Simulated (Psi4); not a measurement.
# SiH3Cl (chlorosilane): TPSS/aug-cc-pVDZ

What is the energy change on altering one bond length of SiH3Cl (chlorosilane) at TPSS/aug-cc-pVDZ? 

Program for the calculation: Psi4 1.11.

6 further runs of the same task are left out: 4 that didn't finish, 2 set aside as unsound or not needed.

**Experimental background.**

From NIST CCCBDB, for the gas: dipole moment 1.31 D.

The results are compared with them further down.

**1. The system as given**

SiH3Cl has 5 atoms, charge 0, and is taken as a singlet. As SMILES, `[SiH3]Cl`. The coordinates come from a PBE0-D4/def2-TZVP relaxation.

Bond lengths: Si1–Cl2 2.054 Å, Si1–H3 1.481 Å, Si1–H4 1.481 Å, Si1–H5 1.481 Å. Angles: Cl2–Si1–H3 108.5°, Cl2–Si1–H4 108.5°, Cl2–Si1–H5 108.5°, H3–Si1–H4 110.4°, H3–Si1–H5 110.4°, H4–Si1–H5 110.4°.

**2. Energy and forces at TPSS/aug-cc-pVDZ**

The input, input.dat:

```
memory 1600 MB

molecule {
  Si    -0.112000     0.018600    -0.030900
  Cl     1.838300    -0.513500     0.329900
  H     -0.950900    -0.488300     1.079100
  H     -0.534700    -0.585700    -1.314900
  H     -0.190800     1.495400    -0.104700
  symmetry c1
}

set basis aug-cc-pVDZ
set reference rks
set puream true
set e_convergence 1e-09
set d_convergence 1e-08
set scf_type pk
set dft_radial_points 99
set dft_spherical_points 590

result, w = gradient("tpss", return_wfn=True)
oeprop(w, "LOWDIN_CHARGES", "MAYER_INDICES", "DIPOLE")
```

The run is started by

```
$ psi4 -i input.dat -o output.dat -n 1
```

output.dat:

```text
[...]
  Running in c1 symmetry.
[...]
  Nuclear repulsion =   86.337218216617615
[...]
  Multiplicity = 1
[...]
  Nalpha       = 17
  Nbeta        = 17
[...]
    Number of basis functions: 81
[...]
   @RKS iter   1:  -751.52931643856095   -2.06842e-01   3.32180e-03 DIIS/ADIIS
[...]
   @RKS iter  10:  -751.58385494610400    0.00000e+00   5.73150e-10 DIIS
[...]
    Orbital Energies [Eh]
    ---------------------
    Doubly Occupied:
       1A   -101.005210     2A    -65.744236     3A     -9.244794
       4A     -7.022354     5A     -7.015209     6A     -7.015209
       7A     -5.162516     8A     -3.540596     9A     -3.536034
      10A     -3.536033    11A     -0.775741    12A     -0.511847
      13A     -0.364194    14A     -0.354724    15A     -0.354717
      16A     -0.287051    17A     -0.287047
[...]
  @RKS Final Energy:  -751.58385494610400
   => Energetics <=
    Nuclear Repulsion Energy =             86.3372182166176145
    One-Electron Energy =               -1210.0505244203254733
    Two-Electron Energy =                 422.4734193113246761
    DFT Exchange-Correlation Energy =     -50.3439680537209000
    Empirical Dispersion Energy =           0.0000000000000000
    VV10 Nonlocal Energy =                  0.0000000000000000
    Total Energy =                       -751.5838549461039975
[...]
  -Total Gradient:
     Atom            X                  Y                   Z
    ------   -----------------  -----------------  -----------------
       1        0.013830947915    -0.003761972365     0.002524812983
       2       -0.016228339989     0.004425907144    -0.002999442674
       3        0.001652675358     0.001152072971    -0.002453717330
       4        0.000751189343     0.001380564799     0.002798970488
       5       -0.000006953981    -0.003196722903     0.000128886538
[...]
 Multipole Moments:
 ------------------------------------------------------------------------------------
     Multipole            Electronic (a.u.)      Nuclear  (a.u.)        Total (a.u.)
 ------------------------------------------------------------------------------------
 L = 1.  Multiply by 2.5417464519 to convert [e a0] to [Debye]
 Dipole X            :          4.4917748           -4.9863142           -0.4945394
 Dipole Y            :         -1.2253612            1.3603234            0.1349622
 Dipole Z            :          0.8307433           -0.9222995           -0.0915562
 Magnitude           :                                                    0.5207365
[...]
```

Wall time 88 s (1 thread of Intel Xeon Platinum 8259CL at 2.50GHz (Skylake/Cascade Lake), shared host); peak memory 0.95 GiB.

**3. The distorted shape: a single-point energy at TPSS/aug-cc-pVDZ**

The input, clh3si.xyz:

```xyz
5
ClH3Si
Si    -0.017442    -1.753530     0.057658
Cl     1.932858    -2.285630     0.418458
H     -0.856342    -2.260430     1.167658
H     -0.440142    -2.357830    -1.226342
H     -0.190800     1.495400    -0.104700
```

The input, run.py:

```python
import psi4

psi4.set_memory(1600000000)
psi4.set_num_threads(1)
psi4.core.set_output_file('output.dat', False)

with open('clh3si.xyz') as f:
    atoms = ''.join(f.readlines()[2:])
geom = psi4.geometry('0 1\n' + atoms + 'symmetry c1\nno_reorient\nno_com')

psi4.set_options({
    'basis': 'aug-cc-pVDZ',
    'puream': True,
    'e_convergence': 1e-09,
    'd_convergence': 1e-08,
    'scf_type': 'pk',
    'dft_radial_points': 99,
    'dft_spherical_points': 590,
})

e_tot, wfn = psi4.energy("TPSS", molecule=geom, return_wfn=True)
psi4.oeprop(wfn, "MAYER_INDICES", "MULLIKEN_CHARGES", "LOWDIN_CHARGES", title="TPSS")
print(f'total energy {e_tot:.8f} hartree = {e_tot * 27.211386:.5f} eV')
```

The run is started by

```
$ python run.py
```

output.dat:

```text
[...]
  Running in c1 symmetry.
[...]
  Nuclear repulsion =   82.380996144496052
[...]
  Multiplicity = 1
[...]
  Nalpha       = 17
  Nbeta        = 17
[...]
    Number of basis functions: 81
[...]
   @RKS iter   1:  -751.27873212216309   -1.10761e-01   4.53595e-03 DIIS/ADIIS
[...]
   @RKS iter  14:  -751.42683654931420   -1.83832e-10   3.65890e-09 DIIS
[...]
    Orbital Energies [Eh]
    ---------------------
    Doubly Occupied:
       1A   -101.034592     2A    -65.791067     3A     -9.273515
       4A     -7.051077     5A     -7.044651     6A     -7.043438
       7A     -5.204399     8A     -3.582447     9A     -3.579990
      10A     -3.576867    11A     -0.800671    12A     -0.520128
      13A     -0.387875    14A     -0.378729    15A     -0.335653
      16A     -0.310403    17A     -0.223002
[...]
  @RKS Final Energy:  -751.42683654931420
   => Energetics <=
    Nuclear Repulsion Energy =             82.3809961444960521
    One-Electron Energy =               -1201.1903841141433986
    Two-Electron Energy =                 417.5373997622876914
    DFT Exchange-Correlation Energy =     -50.1548483419545263
    Empirical Dispersion Energy =           0.0000000000000000
    VV10 Nonlocal Energy =                  0.0000000000000000
    Total Energy =                       -751.4268365493142028
[...]
 Multipole Moments:
 ------------------------------------------------------------------------------------
     Multipole            Electronic (a.u.)      Nuclear  (a.u.)        Total (a.u.)
 ------------------------------------------------------------------------------------
 L = 1.  Multiply by 2.5417464519 to convert [e a0] to [Debye]
 Dipole X            :        -59.0747190           58.8217205           -0.2529985
 Dipole Y            :        124.8285066         -125.7196808           -0.8911742
 Dipole Z            :        -14.6675463           14.6597658           -0.0077804
 Magnitude           :                                                    0.9264233
[...]
  Mulliken Charges: (a.u.)
   Center  Symbol    Alpha    Beta     Spin     Total
       1    SI     6.89580  6.89580  0.00000  0.20841
       2    CL     8.64669  8.64669  0.00000 -0.29339
       3     H     0.43838  0.43838  0.00000  0.12325
       4     H     0.43833  0.43833  0.00000  0.12334
       5     H     0.58080  0.58080  0.00000 -0.16161
   Total alpha = 17.00000, Total beta = 17.00000, Total charge = -0.00000
  Lowdin Charges: (a.u.)
   Center  Symbol    Alpha    Beta     Spin     Total
       1    SI     6.81308  6.81308  0.00000  0.37384
[...]
```

Standard output:

```text
total energy -751.42683655 hartree = -20447.36570 eV
```

It took 72 s on 1 thread of Intel Xeon Platinum 8259CL at 2.50GHz (Skylake/Cascade Lake), shared host; peak memory 1.2 GiB.

**4. What came out**

Level: TPSS/aug-cc-pVDZ.

| quantity | value |
| --- | --- |
| first shape: total energy | -751.58385 Eh |
| first shape: dipole moment | 1.32 D |
| first shape: HOMO energy | -7.81 eV |
| first shape: LUMO energy | -0.95 eV |
| first shape: HOMO–LUMO gap | 6.86 eV |
| first shape: largest force on an atom | 0.879 eV/Å |
| distorted shape: total energy | -751.42684 Eh |
| distorted shape: dipole moment | 2.35 D |
| distorted shape: HOMO energy | -6.07 eV |
| distorted shape: LUMO energy | -4.64 eV |
| distorted shape: HOMO–LUMO gap | 1.42 eV |
| energy change with the Si1–H5 bond stretched from 1.481 to 3.258 Å | 4.273 eV |

What this shows: One bond (distorted shape) is far stretched, which a spin-restricted single reference describes badly; a broken-symmetry solution may lie lower. With the Si1–H5 bond stretched from 1.481 to 3.258 Å the energy rises by 4.27 eV (412 kJ/mol). The first shape isn't relaxed at this level, so the change isn't measured from a minimum. A restricted reference can't describe the breaking bond well at this length. The largest force (first shape) is 0.88 eV/Å: the shape isn't a stationary point for this species at this level. Experiment gives 1.31 D for the dipole moment (NIST CCCBDB), so the computed value is 0.01 D (1.0 %) too high. Mulliken charges (distorted shape) run from -0.29 on Cl2 to +0.21 on Si1; in a basis this large or diffuse they mean little.
